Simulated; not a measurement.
# Computed properties of CaSe

CaSe:
```
CaSe
1.0
    0.00000     2.97894     2.97894
    2.97894     0.00000     2.97894
    2.97894     2.97894     0.00000
Ca Se
1 1
Cartesian
  0.00000   0.00000   0.00000
  2.97894   2.97894   2.97894
```

Space group Fm-3m (No. 225), rock salt; conventional cell a = 5.958 Å, b = 5.958 Å, c = 5.958 Å, α = 90.00°, β = 90.00°, γ = 90.00°.

Method: plane-wave PAW PBE. Structure relaxed to zero pressure with the same functional. Other levels are named where they apply.

### Cell and energy

```json
{
 "volume_per_atom": "26.44 Å³",
 "density": "3.74 g/cm³",
 "Formation energy from the elements (no fitted shifts)": "-196 kJ/mol of atoms"
}
```

### Electronic structure

```json
{
  "band_gap": "2.08 eV (indirect)",
  "valence_band_maximum": "at Γ",
  "conduction_band_minimum": "at X (3 equivalent valleys)",
  "smallest_direct_gap_on_the_standard_path": "3.00 eV",
  "electron_effective_mass": "0.29, 0.29, 1.4 mₑ (principal values)",
  "Electron effective mass with spin–orbit coupling": "0.29, 0.29, 1.4 mₑ (principal values)",
  "Hole effective mass, band 1 of 3 at the edge": "0.98 along [100], 0.98 along [110], 0.76 along [111] (mₑ)",
  "Hole effective mass, band 2 of 3 at the edge": "0.98 along [100], 0.69 along [110], 0.76 along [111] (mₑ)",
  "Hole effective mass, band 3 of 3 at the edge": "0.18 along [100], 0.20 along [110], 0.20 along [111] (mₑ)",
  "Hole effective mass with spin–orbit coupling, band 1 of 2 at the edge": "0.94 along [100], 0.77 along [110], 0.73 along [111] (mₑ)",
  "Hole effective mass with spin–orbit coupling, band 2 of 2 at the edge": "0.24 along [100], 0.25 along [110], 0.25 along [111] (mₑ)",
  "HSE06 gap on the PBE cell": "3.03 eV",
  "Gap with spin–orbit coupling": "1.95 eV"
}
```

### Mechanics

```json
{
 "Bulk modulus (Birch–Murnaghan fit)": "478 kbar",
 "Pressure derivative B′": "4.1",
 "Elastic constants (relaxed ions, GPa)": "C11 = 105, C12 = 19.5, C44 = 26.9",
 "mechanical_stability": "stable (all eigenvalues of C positive)",
 "hill_bulk_and_shear_moduli": "47.9 and 32.4 GPa",
 "Young's modulus": "79.2 GPa",
 "Poisson's ratio": "0.22",
 "debye_temperature_from_the_elastic_constants": "325 K"
}
```

### Dielectric response

```json
{
 "Electronic dielectric constant ε∞ (DFPT)": "5.62",
 "Static dielectric constant ε0 (ions relaxed, cell fixed)": "12.5",
 "Born charges (a third of the trace)": "Ca +2.38, Se -2.38 e"
}
```

### Phonons

```json
{
 "Highest zone-centre frequency (without LO–TO term)": "169 cm⁻¹",
 "zone_centre_stability": "no imaginary mode at Γ",
 "dynamical_stability_on_the_path": "stable (no imaginary branch)",
 "zero_point_energy": "26.7 meV/atom",
 "Vibrational entropy at 300 K": "36.2 J/(K·mol of atoms)"
}
```

### Charges

```json
{
 "bader_charges": "Ca +1.45, Se -1.45 e"
}
```

Measured values beside these (the calculation is for a static lattice, so differences also hold thermal and zero-point effects unless the basis says static lattice):

| quantity | measured | PBE | basis and source |
|---|---|---|---|
| gap (eV) | 3.85 | 2.08 (1.95 with spin–orbit coupling); HSE06 3.03 | indirect; temperature not stated; as given in arXiv:2211.14644 |
| a (Å) | 5.916 | 5.958 | room temperature; as given in M J Lucero, T M Henderson, G E Scuseria, Journal of Physics Condensed Matter (2012), arXiv:1111.4515 |
| B₀ (GPa) | 51.0 | 47.8 | temperature not stated; as given in S. C. Rakesh Roshan, N. Yedukondalu, Rajmohan Muthaiah et al., ACS Applied Energy Materials (2021), arXiv:2110.13857 |
| ω_TO (cm⁻¹) | 168 | 169 | temperature not stated; as given in S. C. Rakesh Roshan, N. Yedukondalu, Rajmohan Muthaiah et al., ACS Applied Energy Materials (2021), arXiv:2110.13857 |
| ΔH_f (eV/atom) | -1.91 | -2.03 | room temperature; 298 K; as given in Amanda Wang, Ryan Kingsbury, Matthew McDermott et al., Scientific Reports (2021), doi:10.1038/s41598-021-94550-5 |

The PBE relaxation kept the symmetry of its start. The references are the lowest solids computed at this level, not always the standard phases. Scalar-relativistic: spin–orbit coupling is off unless named, which matters more the heavier the elements.

Potentials: the later of the program's two PAW sets.
